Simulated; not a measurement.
**SiH₂F+ (singlet): trial inputs and their diagnosis**

4 inputs are run for SiH₂F+ (singlet) as typed; the log has to tell whether the result can be used and what must change.

The runs use an electronic-structure code, Gaussian basis; the settings change from run to run.

36 further runs of the same task are left out: 13 for a known fault of the program, 8 that didn't finish, 15 set aside as unsound or not needed. Runs told in other sessions of the task aren't counted.

## 1. What is computed

The geometry is a PBE0/def2-TZVP stationary point (not a proven minimum) of the parent state, kept for this charge and spin.

4 atoms, charge 1, spin multiplicity 1.

Atoms are counted from 1 here; the program's logs count them from 0.

Bond lengths: Si1–F2 1.599 Å, Si1–H3 1.463 Å, Si1–H4 1.463 Å. Angles: F2–Si1–H3 115.4°, F2–Si1–H4 115.4°, H3–Si1–H4 129.1°.

## 2. Attempt 1

Contents of in.yaml:

```yaml
crystal:
  periodic: [false, false, false]
  atoms:
    - {symbol: Si, position_ang: [0.000000, 0.000000, 0.593067]}
    - {symbol: F, position_ang: [0.000000, 0.000000, -1.006354]}
    - {symbol: H, position_ang: [0.000000, 1.321394, 1.221565]}
    - {symbol: H, position_ang: [0.000000, -1.321394, 1.221565]}
basis:
  gaussian: {orbitals: 6-31G, point_charges: [{charge: -1.00, position_ang: [2.570, 0.917, 0.411]}]}
total_charge: 1
correlation: {method: fic_mrcisd_q_relaxed, electrons: valence, active_space: {window: {electrons: 8, orbitals: 4}, states: [{multiplicity: 1, weights: [1, 0.5, 1, 1]}], root: 3}}
```

On the command line:

```console
$ dft run in.yaml --threads 1 --pin off --events-out ev --progress --plain --max-ram 2393MiB
```

Output:

```text
Functional definition: HF
  name "HF"
  cite "Fock, Z. Phys. 61, 126 (1930) doi:10.1007/BF01340294"
  parent pbe
  exchange = exact_x
  correlation = 0
514 factors; integrals over basis functions are off by at most 4.2e-8 eV
mean field evaluation 1: about -10589.3848 eV, gradient 5.8e1 eV
mean field evaluation 2: about -10589.3906 eV, gradient 5.8e1 eV
mean field evaluation 4: about -10595.2218 eV, gradient 1.8e0 eV
mean field evaluation 8: about -10595.2411 eV, gradient 1.4e-1 eV
mean field -10595.24123838 eV, -389.3679337981 hartree, gradient 1.5e-6 eV, S^2 0.000000; 0 other end points of the search recorded, 0 dependent functions left out
reference -10595.24123838 eV, -389.3679337981 hartree; 12, 12 occupied and 14, 14 virtual orbitals, 514 factors
Error: 4 states are sought, and the space of determinants holds 1 states of this symmetry and spin
```

It took 0.3 s on 1 thread of Arm Neoverse N1, shared host.

**Diagnosis.** The run stopped with an error. It says: «4 states are sought, and the space of determinants holds 1 states of this symmetry and spin». Cure: ask for fewer states or enlarge the space.

## 3. Attempt 2

Contents of in.yaml:

```yaml
crystal:
  periodic: [false, false, false]
  atoms:
    - {symbol: Si, position_ang: [0.000000, 0.000000, 0.593067]}
    - {symbol: F, position_ang: [0.000000, 0.000000, -1.006354]}
    - {symbol: H, position_ang: [0.000000, 1.321394, 1.221565]}
    - {symbol: H, position_ang: [0.000000, -1.321394, 1.221565]}
basis:
  gaussian: {orbitals: STO-3G}
total_charge: 1
magnetization: {spin_polarized: false}
hamiltonian: {xc: {name: r2SCAN}}
correlation: {method: fic_mrcisd_q, electrons: valence}
```

Launched as before.

Output:

```text
Error: this correlation method needs an active space: name one as the reference
```

Wall time 0.03 s (1 thread of Arm Neoverse N1, shared host).

Diagnosis: The run was refused. This method needs an active space and has none. Cure: add an active_space block.

## 4. Attempt 3

Contents of in.yaml:

```yaml
crystal:
  periodic: [false, false, false]
  atoms:
    - {symbol: Si, position_ang: [0.300000, 0.000000, -1.006354]}
    - {symbol: F, position_ang: [0.000000, 0.000000, -1.006354]}
    - {symbol: H, position_ang: [0.000000, 1.321394, 1.221565]}
    - {symbol: H, position_ang: [0.000000, -1.321394, 1.221565]}
basis:
  gaussian: {orbitals: STO-3G}
total_charge: 1
hamiltonian: {pseudopotentials: {relativity: none}}
correlation: {method: fic_nevpt4_sd, electrons: valence, active_space: {window: {electrons: 10, orbitals: 7}, states: [{multiplicity: 1, weights: [1, 1, 1]}], root: 1}}
```

Same command.

Output:

```text
Functional definition: HF
  name "HF"
  cite "Fock, Z. Phys. 61, 126 (1930) doi:10.1007/BF01340294"
  parent pbe
  exchange = exact_x
  correlation = 0
271 factors; integrals over basis functions are off by at most 5.5e-8 eV
mean field evaluation 1: about -8975.1364 eV, gradient 5.6e1 eV
mean field evaluation 2: about -8975.7296 eV, gradient 5.6e1 eV
mean field evaluation 4: about -8980.9061 eV, gradient 1.2e1 eV
mean field evaluation 8: about -8981.7346 eV, gradient 2.5e-1 eV
mean field evaluation 16: about -8981.6360 eV, gradient 3.0e0 eV
mean field evaluation 32: about -8981.7345 eV, gradient 3.6e-1 eV
mean field -8981.73795280 eV, -330.0727817247 hartree, gradient 1.7e-6 eV, S^2 0.000000; 2 other end points of the search recorded, 0 dependent functions left out; unrestricted orbitals would lower it
reference -8981.73795280 eV, -330.0727817247 hartree; 12, 12 occupied and 4, 4 virtual orbitals, 271 factors
state -8986.59931280 eV, -330.2514334096 hartree
state -8984.27229980 eV, -330.1659172592 hartree
state -8984.11644366 eV, -330.1601896517 hartree
state -8986.59931280 eV, -330.2514334096 hartree; corrected -8986.88471026 eV, -330.2619215730 hartree
state -8984.27229980 eV, -330.1659172592 hartree; corrected -8984.50622213 eV, -330.1745137462 hartree
state -8984.11644366 eV, -330.1601896517 hartree; corrected -8984.35857557 eV, -330.1690878351 hartree
WARN: part of the search for orbitals was left unfinished (see `second_try_failure`), so a lower minimum may have been missed
WARN: 2 active orbitals are nearly empty or full. The corrections depend on them more than the energy does, and are more stable in an active space without them
WARN: the results are in doubt because the search for orbitals is unfinished: gradient 1.1e0 eV, tolerance 4.2e-6 eV
WARN: the results are in doubt because the orbitals' stability test didn't confirm a minimum
Total energy: -8984.50622213 eV, -330.1745137462 hartree
In doubt: the search for orbitals is unfinished: gradient 1.1e0 eV, tolerance 4.2e-6 eV
In doubt: the orbitals' stability test didn't confirm a minimum
```

Wall time 2 s (1 thread of Arm Neoverse N1, shared host).

What is wrong: The run did not converge. One atom lies on top of another. The shortest distance is 0.30 Å, against 1.46 Å in the geometry of step 1. Cure: restore its position.

## 5. Attempt 4

Contents of in.yaml:

```yaml
crystal:
  periodic: [false, false, false]
  atoms:
    - {symbol: Si, position_ang: [0.000000, 0.000000, 0.593067]}
    - {symbol: F, position_ang: [0.000000, 0.000000, -1.006354]}
    - {symbol: H, position_ang: [0.000000, 1.321394, 1.221565]}
    - {symbol: H, position_ang: [0.000000, -1.321394, 1.221565]}
basis:
  gaussian: {orbitals: def2-mTZVP}
total_charge: 1
correlation: {method: fic_mrcisd_q, electrons: valence, active_space: {window: {electrons: 2, orbitals: 2}, states: [{multiplicity: 1, weights: []}]}}
accuracy: high
scf: {lower_state_search: light}
```

Same command.

Output:

```text
Error: set 0 has no weights, but each of its states needs one positive weight
```

Wall time 0.03 s (1 thread of Arm Neoverse N1, shared host).

What is wrong: The run was refused. The list of states asked for (weights, spin or count) can't be met. Fix: mend what the message names.

## 6. How the runs ended

```tsv
attempt	level	ended	cause	time
1	MRCISD+Q(relaxed)(8,4)/6-31G	stopped by an error	4 states are sought, and the space of determinants holds 1 states of this symmetry and spin	0.3 s
2	'fic_mrcisd_q'/STO-3G	refused	this method needs an active space and has none	0.03 s
3	NEVPT4(SD)(10,7)/STO-3G	not converged	one atom lies on top of another	2 s
4	MRCISD+Q(2,2)/def2-mTZVP	refused	the list of states asked for (weights, spin or count) can't be met	0.03 s
```

1 stopped by an error, 2 refused, 1 not converged.
